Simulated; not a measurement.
# B₂H₂ (triplet): one geometry, many settings at distance B1–B2 = 4.225 Å

What do other methods and options give for B₂H₂ (triplet) at this geometry, and how long do they take?

The runs use an electronic-structure code, Gaussian basis; the settings change from run to run.

11 further runs of the same task are left out: 10 that didn't finish, 1 set aside as unsound or not needed.

## 1. What is computed

The geometry derives from a PBE0/def2-TZVP stationary point (not a proven minimum). One bond is set to the value named and the two fragments are kept rigid.

4 atoms, charge 0, spin multiplicity 3.

Atoms are counted from 1 here; the program's logs count them from 0.

Bond lengths: B1–H3 1.197 Å, B1–H4 1.197 Å. Angles: H3–B1–H4 122.2°.

Coordinates:

```xyz
4

B     0.00000    0.00000    1.88302
B     0.00000    0.00000   -2.34198
H     0.00000    1.04787    2.46138
H     0.00000   -1.04787    2.46138
```

## 2. NEVPT2(2,3)/6-31G

File in.yaml:

```yaml
crystal:
  periodic: [false, false, false]
  atoms:
    - {symbol: B, position_ang: [0.000000, 0.000000, 1.883019]}
    - {symbol: B, position_ang: [0.000000, 0.000000, -2.341981]}
    - {symbol: H, position_ang: [0.000000, 1.047868, 2.461381]}
    - {symbol: H, position_ang: [0.000000, -1.047868, 2.461381]}
basis:
  gaussian: {orbitals: 6-31G}
magnetization: {spin_polarized: false, initial_magnetization: 2}
correlation: {method: sc_nevpt2, electrons: outside_noble_gas, active_space: {window: {electrons: 2, orbitals: 3}}}
accuracy: high
scf: {lower_state_search: off}
```

Run with:

```console
> dft run in.yaml --threads 1 --pin off --events-out ev --progress --plain --max-ram 2393MiB
```

Output:

```text
Functional definition: HF
  name "HF"
  cite "Fock, Z. Phys. 61, 126 (1930) doi:10.1007/BF01340294"
  parent pbe
  exchange = exact_x
  correlation = 0
these checks for a lower state are left out or cut short: stability, starts, cluster_reference, orbital_swaps, neighbouring_geometries, increment
507 factors; integrals over basis functions are off by at most 2.8e-9 eV
mean field evaluation 1: about -1361.0684 eV, gradient 1.4e1 eV
mean field evaluation 2: about -1361.0673 eV, gradient 1.4e1 eV
mean field evaluation 4: about -1358.7756 eV, gradient 2.0e1 eV
mean field evaluation 8: about -1365.9744 eV, gradient 1.5e0 eV
mean field evaluation 16: about -1367.5422 eV, gradient 3.3e-2 eV
mean field evaluation 32: about -1367.5958 eV, gradient 1.2e-8 eV
mean field -1367.59581021 eV, -50.2582190356 hartree, gradient 1.1e-8 eV, S^2 2.000000; 0 other end points of the search recorded, 0 dependent functions left out
reference -1367.59581021 eV, -50.2582190356 hartree; 7, 5 occupied and 15, 17 virtual orbitals, 507 factors
state -1367.59581021 eV, -50.2582190356 hartree
state -1367.59581021 eV, -50.2582190356 hartree; corrected -1369.28463133 eV, -50.3202820669 hartree
WARN: 1 active orbitals are nearly empty or full. The corrections depend on them more than the energy does, and are more stable in an active space without them
Total energy: -1369.28463133 eV, -50.3202820669 hartree
Checks for a lower state left out: stability, starts, cluster_reference, orbital_swaps, neighbouring_geometries, increment
```

Wall time 0.24 s (1 thread of Arm Neoverse V1, shared host).

From the report: 4 determinants; active occupations 1.00, 1.00, 0.00. The report marks this result as in doubt.

## 3. MP2 on ROHF/6-31G

Edit in.yaml of step 2 so:

```diff
@@ -10,4 +10,4 @@
 magnetization: {spin_polarized: false, initial_magnetization: 2}
-correlation: {method: sc_nevpt2, electrons: outside_noble_gas, active_space: {window: {electrons: 2, orbitals: 3}}}
-accuracy: high
-scf: {lower_state_search: off}
+hamiltonian: {pseudopotentials: {relativity: none}}
+correlation: {method: mp2, electrons: valence}
+scf: {lower_state_search: light}
```

The command is unchanged.

Output (excerpt; [...] marks lines left out):

```text
Functional definition: HF
  name "HF"
  cite "Fock, Z. Phys. 61, 126 (1930) doi:10.1007/BF01340294"
  parent pbe
[...]
316 factors; integrals over basis functions are off by at most 2.7e-4 eV
[...]
mean field -1367.59579814 eV, -50.2582185920 hartree, gradient 5.4e-10 eV, S^2 2.000000; 14 other end points of the search recorded, 0 dependent functions left out
[...]
2 core orbitals not correlated: weight in the atoms' cores, before any rotation towards them, 1.000 or more for the frozen orbitals, at most 0.000 for the correlated occupied ones
reference -1367.59579814 eV, -50.2582185920 hartree; 5, 3 occupied and 15, 17 virtual orbitals, 316 factors
second order -1.68691701 eV of doubles, -0.00873412 eV of singles
Total energy: -1369.29144927 eV, -50.3205326216 hartree
```

Wall time 0.54 s (1 thread of Arm Neoverse V1, shared host).

## 4. CCSD/6-31G

Edit in.yaml of step 3 so:

```diff
@@ -10,4 +10,4 @@
 magnetization: {spin_polarized: false, initial_magnetization: 2}
-hamiltonian: {pseudopotentials: {relativity: none}}
-correlation: {method: mp2, electrons: valence}
-scf: {lower_state_search: light}
+hamiltonian: {xc: {name: PBE}}
+correlation: {method: ccsd, electrons: outside_noble_gas}
+scf: {lower_state_search: full}
```

The command is unchanged.

Output (excerpt; [...] marks lines left out):

```text
Functional definition: PBE
  name "PBE"
  cite "Perdew, Burke & Ernzerhof, Phys. Rev. Lett. 77, 3865 (1996) doi:10.1103/PhysRevLett.77.3865"
  parent pbe
[...]
316 factors; integrals over basis functions are off by at most 2.7e-4 eV
[...]
mean field -1373.29680930 eV, -50.4677268879 hartree, gradient 1.4e-9 eV, S^2 2.000000; 19 other end points of the search recorded, 0 dependent functions left out
[...]
2 core orbitals not correlated: weight in the atoms' cores, before any rotation towards them, 1.000 or more for the frozen orbitals, at most 0.000 for the correlated occupied ones
reference -1367.21317257 eV, -50.2441573617 hartree; 5, 3 occupied and 15, 17 virtual orbitals, 316 factors
second order -1.76533753 eV of doubles, -0.23621765 eV of singles
cycle   1  -2.54105897 eV  change   -5.4e-1 eV  update   7.7e-2
[...]
cycle  12  -2.93982415 eV  change    9.2e-6 eV  update   9.1e-6
Total energy: -1370.15299673 eV, -50.3521939067 hartree
```

Wall time 6.5 s (1 thread of Arm Neoverse V1, shared host).

From the report: correlation -2.9398 eV; T1 0.050; largest double amplitude 0.15. The orbitals are Kohn-Sham ones, so correlation energy and T1 don't compare with those on Hartree-Fock orbitals.

## 5. CCSD on UHF/def2-SVP

File in.yaml:

```yaml
crystal:
  periodic: [false, false, false]
  atoms:
    - {symbol: B, position_ang: [0.000000, 0.000000, 1.883019]}
    - {symbol: B, position_ang: [0.000000, 0.000000, -2.341981]}
    - {symbol: H, position_ang: [0.000000, 1.047868, 2.461381]}
    - {symbol: H, position_ang: [0.000000, -1.047868, 2.461381]}
basis:
  gaussian: {orbitals: def2-SVP}
magnetization: {spin_polarized: true, initial_magnetization: 2}
correlation: {method: ccsd, electrons: all}
```

Launched as before.

Output (excerpt; [...] marks lines left out):

```text
Functional definition: HF
  name "HF"
  cite "Fock, Z. Phys. 61, 126 (1930) doi:10.1007/BF01340294"
  parent pbe
[...]
394 factors; integrals over basis functions are off by at most 8.6e-4 eV
[...]
mean field -1366.87464012 eV, -50.2317165236 hartree, gradient 4.1e-6 eV, S^2 2.008050; 21 other end points of the search recorded, 0 dependent functions left out
determinant -1366.87464012 eV, -50.2317165236 hartree, with singles and doubles -1370.82451099 eV, -50.3768716007 hartree
determinant -1366.86986997 eV, -50.2315412236 hartree, with singles and doubles -1370.82025241 eV, -50.3767151009 hartree
determinant -1366.80393684 eV, -50.2291182257 hartree, with singles and doubles -1370.75451301 eV, -50.3742992223 hartree
determinant -1365.35894461 eV, -50.1760157410 hartree, with singles and doubles -1369.43960744 eV, -50.3259773338 hartree
[...]
determinant -1364.91695432 eV, -50.1597728972 hartree, with singles and doubles -1367.64512259 eV, -50.2600312319 hartree
determinant -1364.89258142 eV, -50.1588772099 hartree, with singles and doubles -1367.62082896 eV, -50.2591384575 hartree
determinant -1364.88800208 eV, -50.1587089221 hartree, with singles and doubles -1367.61638817 eV, -50.2589752615 hartree
determinant -1366.87464012 eV, -50.2317165236 hartree, with singles and doubles -1370.82469206 eV, -50.3768782547 hartree
determinant -1366.86986997 eV, -50.2315412236 hartree, with singles and doubles -1370.82043831 eV, -50.3767219323 hartree
determinant -1366.80393684 eV, -50.2291182257 hartree, with singles and doubles -1370.75484701 eV, -50.3743114968 hartree
reference -1366.87464012 eV, -50.2317165236 hartree; 7, 5 occupied and 31, 33 virtual orbitals, 394 factors
second order -2.87332994 eV of doubles, -0.00000000 eV of singles
cycle   1  -3.95004889 eV  change    3.0e-6 eV  update   2.0e-6
Total energy: -1370.82468901 eV, -50.3768781428 hartree
```

Run time: 5.5 s. Hardware: 1 thread of Arm Neoverse V1, shared host.

From the report: ⟨S²⟩ of the determinant 2.008 (pure triplet: 2.00); correlation -3.9500 eV; T1 0.008; largest double amplitude 0.14.

## 6. BCCD(T) on UHF/6-31G

Edit in.yaml of step 5 so:

```diff
@@ -8,4 +8,4 @@
 basis:
-  gaussian: {orbitals: def2-SVP}
+  gaussian: {orbitals: 6-31G}
 magnetization: {spin_polarized: true, initial_magnetization: 2}
-correlation: {method: ccsd, electrons: all}
+correlation: {method: bccd_t, electrons: outside_noble_gas}
```

Same command.

Output (excerpt; [...] marks lines left out):

```text
Functional definition: HF
  name "HF"
  cite "Fock, Z. Phys. 61, 126 (1930) doi:10.1007/BF01340294"
  parent pbe
[...]
316 factors; integrals over basis functions are off by at most 2.7e-4 eV
[...]
mean field -1367.61237333 eV, -50.2588277189 hartree, gradient 2.4e-6 eV, S^2 2.002490; 22 other end points of the search recorded, 0 dependent functions left out
determinant -1367.61237333 eV, -50.2588277189 hartree, with singles and doubles -1370.19899106 eV, -50.3538841671 hartree
determinant -1367.60862669 eV, -50.2586900324 hartree, with singles and doubles -1370.19547724 eV, -50.3537550369 hartree
determinant -1367.55904545 eV, -50.2568679555 hartree, with singles and doubles -1370.14269629 eV, -50.3518153725 hartree
determinant -1366.09628081 eV, -50.2031123464 hartree, with singles and doubles -1368.84237078 eV, -50.3040292915 hartree
[...]
determinant -1365.50362263 eV, -50.1813325602 hartree, with singles and doubles -1367.10229260 eV, -50.2400825980 hartree
determinant -1367.61237333 eV, -50.2588277189 hartree, with singles and doubles -1370.19960590 eV, -50.3539067623 hartree
determinant -1367.60862669 eV, -50.2586900324 hartree, with singles and doubles -1370.19604929 eV, -50.3537760591 hartree
determinant -1367.55904545 eV, -50.2568679555 hartree, with singles and doubles -1370.14331367 eV, -50.3518380608 hartree
2 core orbitals not correlated: weight in the atoms' cores, before any rotation towards them, 1.000 or more for the frozen orbitals, at most 0.000 for the correlated occupied ones
reference -1367.61237333 eV, -50.2588277189 hartree; 5, 3 occupied and 15, 17 virtual orbitals, 316 factors
second order -1.68375311 eV of doubles, -0.00000000 eV of singles
cycle   1  -2.58753895 eV  change   -3.1e-4 eV  update   1.2e-3
[...]
cycle   6  -2.58749306 eV  change   -2.0e-6 eV  update   7.5e-6
perturbative correction -0.02581969 eV, -0.0009488561 hartree
Total energy: -1370.22568608 eV, -50.3548651911 hartree
```

Run time: 1.6 s. Hardware: 1 thread of Arm Neoverse V1, shared host.

From the report: ⟨S²⟩ of the determinant 2.002 (pure triplet: 2.00); correlation -2.6133 eV; largest double amplitude 0.15.

## 7. BCCD(T) on UHF/6-31G*

Edit in.yaml of step 6 so:

```diff
@@ -8,4 +8,4 @@
 basis:
-  gaussian: {orbitals: 6-31G}
+  gaussian: {orbitals: "6-31G*"}
 magnetization: {spin_polarized: true, initial_magnetization: 2}
-correlation: {method: bccd_t, electrons: outside_noble_gas}
+correlation: {method: bccd_t, electrons: valence, diis_vectors: 1}
```

The command is unchanged.

Output (excerpt; [...] marks lines left out):

```text
Functional definition: HF
  name "HF"
  cite "Fock, Z. Phys. 61, 126 (1930) doi:10.1007/BF01340294"
  parent pbe
[...]
342 factors; integrals over basis functions are off by at most 8.2e-4 eV
[...]
mean field -1367.97342744 eV, -50.2720962125 hartree, gradient 3.6e-6 eV, S^2 2.005842; 21 other end points of the search recorded, 0 dependent functions left out
determinant -1367.97342744 eV, -50.2720962125 hartree, with singles and doubles -1371.45178619 eV, -50.3999235389 hartree
determinant -1367.96963173 eV, -50.2719567230 hartree, with singles and doubles -1371.44844356 eV, -50.3998006998 hartree
determinant -1367.91967890 eV, -50.2701209905 hartree, with singles and doubles -1371.39680763 eV, -50.3979031143 hartree
determinant -1366.39044670 eV, -50.2139227436 hartree, with singles and doubles -1370.05106436 eV, -50.3484479613 hartree
[...]
determinant -1365.83462180 eV, -50.1934965553 hartree, with singles and doubles -1368.07534228 eV, -50.2758415141 hartree
determinant -1367.97342744 eV, -50.2720962125 hartree, with singles and doubles -1371.45203162 eV, -50.3999325585 hartree
determinant -1367.96963173 eV, -50.2719567230 hartree, with singles and doubles -1371.44871216 eV, -50.3998105707 hartree
determinant -1367.91967890 eV, -50.2701209905 hartree, with singles and doubles -1371.39722672 eV, -50.3979185155 hartree
2 core orbitals not correlated: weight in the atoms' cores, before any rotation towards them, 1.000 or more for the frozen orbitals, at most 0.000 for the correlated occupied ones
reference -1367.97342744 eV, -50.2720962125 hartree; 5, 3 occupied and 27, 29 virtual orbitals, 342 factors
second order -2.48976611 eV of doubles, -0.00000000 eV of singles
cycle   1  -3.47770954 eV  change    8.9e-4 eV  update   2.6e-3
[...]
cycle   7  -3.47594436 eV  change   -5.0e-6 eV  update   7.3e-6
perturbative correction -0.05369591 eV, -0.0019732881 hartree
Total energy: -1371.50306770 eV, -50.4018081000 hartree
```

It took 3.4 s on 1 thread of Arm Neoverse V1, shared host.

From the report: ⟨S²⟩ of the determinant 2.006 (pure triplet: 2.00); correlation -3.5296 eV; largest double amplitude 0.14.

## 8. The runs in one table


| level | correlated | functions | energy (eV) | from FCI (meV) | time |
| --- | --- | --- | --- | --- | --- |
| NEVPT2(2,3)/6-31G † | outside noble gas | 22 | -1369.2846 | 953.3 | 0.24 s |
| MP2 on ROHF/6-31G | valence | 22 | -1369.2914 |  | 0.54 s |
| CCSD/6-31G (on PBE orbitals) | outside noble gas | 22 | -1370.1530 | 85.0 | 6.5 s |
| CCSD on UHF/def2-SVP | all | 38 | -1370.8247 |  | 5.5 s |
| BCCD(T) on UHF/6-31G | outside noble gas | 22 | -1370.2257 | 12.3 | 1.6 s |
| BCCD(T) on UHF/6-31G* | valence | 34 | -1371.5031 |  | 3.4 s |

## 9. Results

| quantity | value |
| --- | --- |
| runs | 6 |
| quickest | NEVPT2(2,3)/6-31G †, 0.24 s |
| slowest | CCSD/6-31G (on PBE orbitals), 6.5 s |

Total energies in different bases, with other cores or another treatment of relativity can't be set against each other. CCSD/6-31G (on PBE orbitals) took 27 times as long as NEVPT2(2,3)/6-31G †; the jobs differ in more than the method. Among the correlated runs with a miss given, it spans +12 to +953 meV. Cores frozen from Kohn-Sham orbitals shift the total energy.
